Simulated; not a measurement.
# B3LYP/6-31G(d) (spherical functions) run of N2 (nitrogen)

What is the vertical ionisation energy of N2 (nitrogen) at B3LYP/6-31G* (spherical functions)? 

The calculation is run with an electronic-structure code.

15 further runs of the same task are left out: 15 set aside as unsound or not needed.

**Experimental background.**

From NIST CCCBDB, for the gas: vertical ionisation energy 15.58 eV.

The results are compared with them further down.

### Step 1. Starting point

N2 has 2 atoms, charge 0, and is taken as a singlet. SMILES: `N#N`. The coordinates come from a PBE0-D4/def2-TZVP relaxation.

Bond lengths: N1–N2 1.090 Å.

### Step 2. A single-point energy at B3LYP/6-31G(d) (spherical functions)

Input file in.yaml:

```yaml
crystal:
  periodic: [false, false, false]
  atoms:
    - symbol: "N"
      position_ang: [0.465500, -0.150300, 0.239800]
    - symbol: N
      position_ang: [-0.465500, 0.150300, -0.239800]
basis:
  gaussian:
    orbitals: 6-31G_st_-spherical.json
hamiltonian:
  xc: {name: B3LYP}
output:
  orbitals: {seedname: orbitals}
accuracy: high
```

The basis set 6-31G* is read from a file made from the Basis Set Exchange's data (not shown).

The run is started by

```console
$ dft run in.yaml --threads 1 --pin off --max-ram 3480MiB --events-out events.jsonl --progress --plain --runs-dir runs
```

Standard output:

```text
Warning: RAYON_NUM_THREADS=1 ignored (pool sized by the plan → 1); use --threads N
Functional definition: B3LYP
  name "B3LYP"
  parameter a0 = 0.2
  parameter ax = 0.72
  parameter ac = 0.81
  exchange = (1 - a0 - ax)*slater_x + ax*b88_x + a0*exact_x
  correlation = (1 - ac)*vwn_rpa_c + ac*lyp_c
534 factors; integrals over basis functions are off by at most 2.2e-9 eV
mean field evaluation 1: about -2979.4659 eV, gradient 1.7e1 eV
mean field evaluation 2: about -2979.9000 eV, gradient 1.1e1 eV
mean field evaluation 4: about -2980.1920 eV, gradient 3.0e-1 eV
mean field evaluation 8: about -2980.1905 eV, gradient 7.9e-4 eV
mean field -2980.19052524 eV, -109.5199817569 hartree, gradient 2.1e-8 eV, S^2 0.000000; 0 other end points of the search recorded, 0 dependent functions left out
reference -2980.19054433 eV, -109.5199824585 hartree; 7, 7 occupied and 21, 21 virtual orbitals, 534 factors
Total energy: -2980.19054433 eV, -109.5199824585 hartree
```

Run time: 0.63 s. Hardware: 1 thread of Arm Neoverse V1, shared host.

### Step 3. The doublet cation at the same level

Input file molecule.yaml:

```yaml
crystal:
  periodic: [false, false, false]
  atoms:
    - {symbol: "N", position_ang: [0.465500, -0.150300, 0.239800]}
    - {symbol: N, position_ang: [-0.465500, 0.150300, -0.239800]}
basis:
  gaussian:
    orbitals: 6-31G_st_-spherical.json
hamiltonian:
  xc: {name: B3LYP}
output: {orbitals: {seedname: orbitals}}
magnetization:
  spin_polarized: true
  initial_magnetization: 1
accuracy: high
total_charge: 1
```

The basis set 6-31G* is read from a file made from the Basis Set Exchange's data (not shown).

The run is started by

```console
$ dft run molecule.yaml --threads 1 --pin off --max-ram 3480MiB --events-out events.jsonl --progress --plain --runs-dir runs
```

Standard output, cut to the lines that bear on the results:

```text
Warning: RAYON_NUM_THREADS=1 ignored (pool sized by the plan → 1); use --threads N
[... 7 set-up lines as earlier in the session ...]
530 factors; integrals over basis functions are off by at most 2.3e-9 eV
mean field evaluation 1: about -2962.7345 eV, gradient 1.9e1 eV
mean field evaluation 2: about -2963.9819 eV, gradient 1.0e1 eV
mean field evaluation 4: about -2964.4567 eV, gradient 2.4e-1 eV
mean field evaluation 8: about -2964.4534 eV, gradient 1.3e-3 eV
mean field evaluation 16: about -2964.4534 eV, gradient 1.0e-7 eV
mean field -2964.45340259 eV, -108.9416531665 hartree, gradient 2.1e-9 eV, S^2 0.753284; 1 other end points of the search recorded, 0 dependent functions left out
reference -2964.45342060 eV, -108.9416538284 hartree; 7, 6 occupied and 21, 22 virtual orbitals, 530 factors
Total energy: -2964.45342060 eV, -108.9416538284 hartree
```

Wall time 1.2 s (1 thread of Arm Neoverse V1, shared host); peak memory 0.092 GiB.

### Step 4. Outcome

At B3LYP/6-31G* (spherical functions):

| quantity | value |
| --- | --- |
| singlet N2: total energy | -109.51998 Eh |
| singlet N2: HOMO energy | -11.59 eV |
| singlet N2: LUMO energy | -0.42 eV |
| singlet N2: HOMO–LUMO gap | 11.17 eV |
| doublet cation: total energy | -108.94165 Eh |
| doublet cation: HOMO energy (highest over α and β) | -24.02 eV |
| doublet cation: LUMO energy (lowest over α and β) | -19.87 eV |
| doublet cation: ⟨S²⟩ | 0.753 |
| vertical ionisation energy (to the doublet cation) | 15.737 eV |

What this shows: Removing an electron at fixed nuclei costs 15.74 eV (1518 kJ/mol). −ε(HOMO) before ionisation, 11.59 eV, is 4.15 eV below this ionisation energy. The measured vertical value is 15.58 eV (NIST CCCBDB): this level is 0.16 eV (1.0 %) too high.
